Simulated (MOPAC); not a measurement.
# C3H4O3 (ethylene carbonate) at PM7

What is the adiabatic ionisation energy of C3H4O3 (ethylene carbonate) at PM7? 

The results are computed with MOPAC 23.2.5.

1 further run of the same task is left out (set aside as unsound or not needed).

**Experimental background.**

CRC Handbook of Chemistry and Physics quotes, for the gas at 298.15 K: heat of formation -121.5 kcal/mol.

The runs below are set against these values where they give the same quantity.

### Step 1. The system as given

C3H4O3: 10 atoms, total charge 0, spin state singlet. As SMILES, `O=C1OCCO1`. All atoms were displaced at random from a relaxed shape. The run starts from this shape.

Bond lengths: O1–C2 1.177 Å, C2–O3 1.344 Å, O3–C4 1.416 Å, C4–C5 1.535 Å, C2–O6 1.337 Å, C5–O6 1.406 Å, C4–H7 1.133 Å, C4–H8 1.114 Å, C5–H9 1.062 Å, C5–H10 1.086 Å. Some angles: O1–C2–O3 123.6°, O1–C2–O6 124.9°, O3–C2–O6 111.5°, C2–O3–C4 109.2°, O3–C4–C5 105.0°, C4–C5–O6 102.9°, C2–O6–C5 111.4°, O3–C4–H7 108.3°, O3–C4–H8 108.0°, C5–C4–H7 114.0°.

### Step 2. A geometry optimisation at PM7

File c3h4o3.mop:

```
EF CYCLES=300 DISP BONDS GNORM=0.05 PRECISE PM7 THREADS=1 AUX(PRECISION=6)

O=C1OCCO1
O     -1.443685    -0.492556     2.196101
C     -0.813807    -0.265934     1.228543
O     -0.663232    -1.138354     0.217156
C      0.163700    -0.561088    -0.777488
C      0.522826     0.830448    -0.237419
O     -0.138778     0.866037     1.002998
H      1.057710    -1.239184    -0.933597
H     -0.403747    -0.552849    -1.735980
H      1.566836     0.943829    -0.075887
H      0.137726     1.618597    -0.877961
```

Launch:

```console
$ mopac c3h4o3.mop
```

c3h4o3.out (excerpt; [...] marks lines left out):

```text
MOPAC v23.2.5
PM7 CALCULATION RESULTS
[...]
 *  GNORM      - EXIT WHEN GRADIENT NORM DROPS BELOW 0.050
[...]
           Empirical Formula: C3 H4 O3  =    10 atoms
      MOLECULAR POINT GROUP   :   C2v
[...]
 CYCLE:     1 TIME:   0.000 TIME LEFT:  2.00D  GRAD.:    99.748 HEAT: -114.2800
[...]
 CYCLE:    34 TIME:   0.000 TIME LEFT:  2.00D  GRAD.:     0.029 HEAT: -118.0326
[...]
     SCF FIELD WAS ACHIEVED
[...]
                              SUM =       -118.03258 KCAL/MOL = FINAL HEAT OF FORMATION
          TOTAL ENERGY            =      -1308.26680 EV
          ELECTRONIC ENERGY       =      -4455.09989 EV
          CORE-CORE REPULSION     =       3146.83310 EV
          COSMO AREA              =        109.09 SQUARE ANGSTROMS
          COSMO VOLUME            =         93.95 CUBIC ANGSTROMS
          GRADIENT NORM           =          0.02861          =       0.00905 PER ATOM
          IONIZATION POTENTIAL    =         11.501096 EV
          HOMO LUMO ENERGIES (EV) =        -11.501  0.580
          NO. OF FILLED LEVELS    =         17
          MOLECULAR WEIGHT        =         88.0628         POINT GROUP:  C2v
[...]
                             CARTESIAN COORDINATES
   1    O       -1.461302814    -0.494644861     2.219927837
   2    C       -0.816974289    -0.274158632     1.241994800
   3    O       -0.657385498    -1.155825993     0.201439463
   4    C        0.174148238    -0.571053898    -0.804257476
   5    C        0.528187252     0.821849140    -0.256974133
   6    O       -0.136148961     0.894997289     1.007199296
   7    H        1.038486485    -1.244690812    -0.919899565
   8    H       -0.425180252    -0.554784033    -1.728799618
   9    H        1.600757214     0.967512459    -0.050636467
  10    H        0.137244476     1.657385102    -0.859661864
           Empirical Formula: C3 H4 O3  =    10 atoms
[...]
              NET ATOMIC CHARGES AND DIPOLE CONTRIBUTIONS
  ATOM NO.   TYPE          CHARGE      No. of ELECS.   s-Pop       p-Pop
    1          O          -0.398268        6.3983     1.87748     4.52079
    2          C           0.688450        3.3115     1.10790     2.20365
    3          O          -0.372508        6.3725     1.87861     4.49390
    4          C          -0.079751        4.0798     1.10448     2.97528
    5          C          -0.079760        4.0798     1.10446     2.97530
    6          O          -0.372501        6.3725     1.87861     4.49389
    7          H           0.153589        0.8464     0.84641
    8          H           0.153584        0.8464     0.84642
    9          H           0.153582        0.8464     0.84642
   10          H           0.153582        0.8464     0.84642
 DIPOLE           X         Y         Z       TOTAL
 POINT-CHG.     2.979     1.019    -4.521     5.509
 HYBRID        -0.239    -0.082     0.363     0.442
 SUM            2.740     0.937    -4.158     5.068
[...]
 * JOB ENDED NORMALLY *
[...]
```

It took 0.12 s on 1 thread of Intel Xeon Platinum 8375C at 2.90GHz (Ice Lake), shared host.

Steps, from the record of the run:

```csv
step,energy from the first frame kept (eV),largest force (eV/Å)
0,0.0000,2.2659
2,-0.1356,0.9907
4,-0.1575,0.4319
6,-0.1595,0.2810
8,-0.1622,0.0910
10,-0.1624,0.0659
12,-0.1626,0.0143
14,-0.1627,0.0100
16,-0.1627,0.0086
18,-0.1627,0.0075
20,-0.1627,0.0076
22,-0.1627,0.0055
24,-0.1627,0.0031
26,-0.1627,0.0026
28,-0.1627,0.0026
30,-0.1627,0.0032
32,-0.1627,0.0011
33,-0.1627,0.0006
```

After the run. Bond lengths: O1–C2 1.192 Å, C2–O3 1.373 Å, O3–C4 1.430 Å, C4–C5 1.538 Å, C2–O6 1.373 Å, C5–O6 1.430 Å, C4–H7 1.102 Å, C4–H8 1.102 Å, C5–H9 1.102 Å, C5–H10 1.102 Å. Some angles: O1–C2–O3 124.5°, O1–C2–O6 124.5°, O3–C2–O6 111.1°, C2–O3–C4 109.8°, O3–C4–C5 104.7°, C4–C5–O6 104.7°, C2–O6–C5 109.8°, O3–C4–H7 106.3°, O3–C4–H8 106.3°, C5–C4–H7 114.2°.

### Step 3. The doublet cation: a structure relaxation at PM7

File c3h4o3.mop:

```
PM7 DISP DOUBLET GNORM=0.05 UHF CHARGE=1 CYCLES=300 AUX(PRECISION=6) T=10M THREADS=1
C3H4O3, PM7

O -1.461303 1 -0.494645 1 2.219928 1
C -0.816974 1 -0.274159 1 1.241995 1
O -0.657385 1 -1.155826 1 0.201439 1
C 0.174148 1 -0.571054 1 -0.804257 1
C 0.528187 1 0.821849 1 -0.256974 1
O -0.136149 1 0.894997 1 1.007199 1
H 1.038486 1 -1.244691 1 -0.919900 1
H -0.425180 1 -0.554784 1 -1.728800 1
H 1.600757 1 0.967512 1 -0.050636 1
H 0.137244 1 1.657385 1 -0.859662 1
```

Launch:

```console
$ mopac c3h4o3.mop
```

c3h4o3.out (excerpt; [...] marks lines left out):

```text
MOPAC v23.2.5
PM7 CALCULATION RESULTS
[...]
 *  GNORM      - EXIT WHEN GRADIENT NORM DROPS BELOW 0.050
[...]
           Empirical Formula: C3 H4 O3  =    10 atoms
      MOLECULAR POINT GROUP   :   C2v
[...]
 CYCLE:     1 TIME:   0.008 TIME LEFT: 10.00M  GRAD.:   116.012 HEAT:  137.1959
[...]
 CYCLE:    38 TIME:   0.000 TIME LEFT: 10.00M  GRAD.:     0.049 HEAT:  124.3838
[...]
     SCF FIELD WAS ACHIEVED
[...]
                              SUM =        124.38377 KCAL/MOL = FINAL HEAT OF FORMATION
          TOTAL ENERGY            =      -1297.75405 EV
          ELECTRONIC ENERGY       =      -4407.46360 EV
          CORE-CORE REPULSION     =       3109.70955 EV
          COSMO AREA              =        109.62 SQUARE ANGSTROMS
          COSMO VOLUME            =         94.42 CUBIC ANGSTROMS
          GRADIENT NORM           =          0.04947          =       0.01564 PER ATOM
          IONIZATION POTENTIAL    =         17.219711 EV
          ALPHA SOMO LUMO (EV)    =        -17.220 -6.067
          BETA  SOMO LUMO (EV)    =        -17.244 -8.878
          NO. OF ALPHA ELECTRONS  =         17
          NO. OF BETA  ELECTRONS  =         16
          MOLECULAR WEIGHT        =         88.0628         POINT GROUP:  Cs
[...]
              NET ATOMIC CHARGES AND DIPOLE CONTRIBUTIONS
  ATOM NO.   TYPE          CHARGE      No. of ELECS.   s-Pop       p-Pop
    1          O          -0.090702        6.0907     1.87628     4.21442
    2          C           0.544521        3.4555     1.15623     2.29925
    3          O           0.035036        5.9650     1.91746     4.04751
    4          C          -0.206975        4.2070     1.11594     3.09104
    5          C          -0.074617        4.0746     1.12255     2.95207
    6          O          -0.200946        6.2009     1.87122     4.32973
    7          H           0.286187        0.7138     0.71381
    8          H           0.286285        0.7137     0.71371
    9          H           0.210531        0.7895     0.78947
   10          H           0.210680        0.7893     0.78932
 DIPOLE           X         Y         Z       TOTAL
 POINT-CHG.     2.782    -0.321    -5.301     5.995
 HYBRID        -0.293    -0.196     0.361     0.505
 SUM            2.489    -0.516    -4.940     5.555
[...]
                    (S**2)  =    0.764841
[...]
 * JOB ENDED NORMALLY *
[...]
```

Wall time 0.14 s (1 thread of Intel Xeon Platinum 8375C at 2.90GHz (Ice Lake), shared host).

Steps, from the record of the run:

```csv
step,energy from the first frame kept (eV),largest force (eV/Å)
0,0.0000,2.6820
2,-0.1504,3.5213
4,-0.5018,0.8237
6,-0.5387,0.8394
8,-0.5491,0.6851
10,-0.5537,0.1684
12,-0.5552,0.0540
14,-0.5554,0.0135
16,-0.5555,0.0149
18,-0.5555,0.0092
20,-0.5555,0.0103
22,-0.5555,0.0093
24,-0.5556,0.0052
26,-0.5556,0.0028
28,-0.5556,0.0031
30,-0.5556,0.0034
32,-0.5556,0.0012
34,-0.5556,0.0036
36,-0.5556,0.0015
37,-0.5556,0.0012
```

After the run. Bond lengths: O1–C2 1.163 Å, C2–O3 1.624 Å, O3–C4 1.342 Å, C4–C5 1.523 Å, C2–O6 1.321 Å, C5–O6 1.444 Å, C4–H7 1.145 Å, C4–H8 1.145 Å, C5–H9 1.114 Å, C5–H10 1.114 Å. Some angles: O1–C2–O3 114.9°, O1–C2–O6 139.8°, O3–C2–O6 105.3°, C2–O3–C4 107.0°, O3–C4–C5 108.9°, C4–C5–O6 105.6°, C2–O6–C5 113.3°, O3–C4–H7 108.6°, O3–C4–H8 108.6°, C5–C4–H7 116.7°.

### Step 4. Summary of results

Level: PM7.

| quantity | value |
| --- | --- |
| run 1, PM7: total energy at the end | -48.07792 Eh |
| run 1, PM7: dipole moment | 5.07 D |
| run 1, PM7: HOMO energy | -11.50 eV |
| run 1, PM7: LUMO energy | 0.58 eV |
| run 1, PM7: HOMO–LUMO gap | 12.08 eV |
| run 1, PM7: dispersion energy | -1.46 kJ/mol |
| run 1, PM7: heat of formation | -118.0 kcal/mol |
| doublet cation: total energy at the end | -47.69158 Eh |
| doublet cation: HOMO energy (over α and β) | -17.22 eV |
| doublet cation: LUMO energy (over α and β) | -8.88 eV |
| doublet cation: dispersion energy | -1.52 kJ/mol |
| doublet cation: heat of formation | 124.4 kcal/mol |
| doublet cation: ⟨S²⟩ | 0.765 |
| adiabatic ionisation energy (to the doublet cation, no zero-point term) | 10.512 eV |

What this shows: The adiabatic ionisation energy (to the doublet cation, no zero-point term) is 10.51 eV (1014 kJ/mol). The optimisation (run 1, PM7) took 33 steps and changed the energy by -0.163 eV. The measured heat of formation at 298 K is -121.5 kcal/mol (CRC Handbook of Chemistry and Physics); the method is off by +3.5 kcal/mol. The optimisation (doublet cation) took 37 steps and changed the energy by -0.556 eV.
